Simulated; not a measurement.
Band gap of rutile GeO₂: levels of theory against measurement

Reference value: 4.68 eV (measured, temperature not stated, not corrected to a static lattice, direct (forbidden), UV absorption; as tabulated in Mengle et al. (2019), arXiv:1905.10301).

| level (code) | value (eV) | cell (Å³/atom) | difference (eV) |
|---|---|---|---|
| LDA+SOC | 1.81 (direct) | 9.23 | -2.87 |
| PBEsol+SOC | 1.85 (direct) | 9.23 | -2.83 |
| RPBE | 1.99 (direct) | 9.23 | -2.69 |
| PBE-D3(BJ) | 1.41 | 9.58 | -3.27 |
| r²SCAN-D4 | 2.60 | 9.24 | -2.08 |
| r²SCAN+rVV10 | 2.57 | 9.25 | -2.11 |
| PBE0 | 4.59 (direct) | 9.23 | -0.09 |
| r²SCAN0 | 5.11 (direct) | 9.23 | +0.43 |
| G0W0@PBE+SOC | 4.07 | 9.26 | -0.61 |

Once the reference is moved by up to 0.33 eV (a margin picked here for doubts on the reference and the settings, and for temperature and zero-point motion) and values within 0.03 eV count as equal, the nearest can be PBE0 (-0.09 eV) or r²SCAN0 (+0.43 eV). Among them PBE-D3(BJ) (-3.27 eV) misses by most. Within 1 eV: PBE0, r²SCAN0, G0W0@PBE+SOC.

Semilocal Kohn–Sham gaps run low as a rule, and all computed gaps are for a static lattice, while measured ones hold electron–phonon shifts unless said otherwise. Spin–orbit coupling is included only where a level's name says +SOC; with heavier elements it mostly lowers gaps and can invert bands.  PBE-D3(BJ), r²SCAN-D4, r²SCAN+rVV10: the gap is read on the k mesh or supercell of the run alone and can be too large. G0W0@PBE+SOC: filled d or f shells below the valence bands can shift G0W0 gaps through exchange with them, which wasn't tested here. G0W0@PBE+SOC: spin–orbit coupling enters as the shift of the gap found with a semilocal functional. Values are at the measured cell (atoms relaxed with PBEsol); G0W0@PBE+SOC at another published cell, with its published atomic positions; PBE-D3(BJ) at the level's own equilibrium cell; r²SCAN-D4 at the level's own equilibrium cell; r²SCAN+rVV10 at the level's own equilibrium cell. Cutoffs and k meshes differ between the levels. The program's density-functional and Hartree–Fock values are scalar-relativistic unless marked +SOC, with PAW data made under PBE.

Differences are worked out from the printed values.

The program is a first-principles code.
